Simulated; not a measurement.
Spectroscopic constants of BH, closed-shell singlet (the spin of the measured ground state).

Seven points along R, fitted to fifth degree in 1/R; most abundant isotopes. Runs in def2 and cc sets follow the lowest solution found near the PBE0 minimum. The singlet is held restricted.

Correlated levels freeze the cores. CBS(a, b) extrapolates the correlation energy as X⁻³ and adds the Hartree–Fock energy of set b.

Codes used: the program. Each number belongs to the level named beside it.

Doubts at one or more of the structures used: a restricted determinant that unrestricted orbitals would lower (CCSD(T)/aug-cc-pVTZ, CCSD(T)/def2-TZVPP, CCSD(T)/aug-cc-pVQZ, CCSD(T)/def2-QZVPP, CCSD(T)/aug-cc-pV5Z, CCSD(T)/CBS(def2-TZVPP, def2-QZVPP), CCSD(T)/CBS(aug-cc-pVQZ, aug-cc-pV5Z)).

Quantity: ω_e, from seven points a level.

Costs are ratios of core time to PBE/def2-TZVPP (roughly 1.8 s), for whole runs (searches for the state included, and forces where a run took them) on one shared machine, so rough; each error counts from the measured 2366.7 cm⁻¹ [Irikura, J. Phys. Chem. Ref. Data 36, 389 (2007)].

A star marks coupled-cluster runs past 200 virtual orbitals, where the program's memory plan changes under this machine's limit, so their costs aren't comparable with smaller runs.

```
level                                  basis functions   cost
-------------------------------------  ---------------  -----
PBE/def2-TZVPP                                      45     ×1
BHLYP/def2-TZVPP                                    45     ×1
CAM-B3LYP/def2-TZVPP                                45     ×1
CCSD(T)/def2-TZVPP                                  45     ×2
wB97M-V/def2-TZVPP                                  45     ×2
B97M-V/def2-TZVPP                                   45     ×2
CCSD(T)/aug-cc-pVTZ                                 69     ×3
CCSD(T)/def2-QZVPP                                  87     ×6
CCSD(T)/CBS(def2-TZVPP, def2-QZVPP)                  -     ×8
CCSD(T)/aug-cc-pVQZ                                126    ×20
CCSD(T)/aug-cc-pV5Z                                207   ×80*
CCSD(T)/CBS(aug-cc-pVQZ, aug-cc-pV5Z)                -  ×100*
```

What does the step from CCSD(T)/aug-cc-pVTZ to CCSD(T)/aug-cc-pVQZ cost and buy?

69 to 126 functions, cost ×5 (rough); the error goes from -18 to -9 cm⁻¹.

Each error (cm⁻¹): PBE/def2-TZVPP -121; BHLYP/def2-TZVPP 77; CAM-B3LYP/def2-TZVPP 22; CCSD(T)/def2-TZVPP -5; wB97M-V/def2-TZVPP -2; B97M-V/def2-TZVPP -130; CCSD(T)/aug-cc-pVTZ -18; CCSD(T)/def2-QZVPP -9; CCSD(T)/CBS(def2-TZVPP, def2-QZVPP) -11; CCSD(T)/aug-cc-pVQZ -9; CCSD(T)/aug-cc-pV5Z -7; CCSD(T)/CBS(aug-cc-pVQZ, aug-cc-pV5Z) -6.
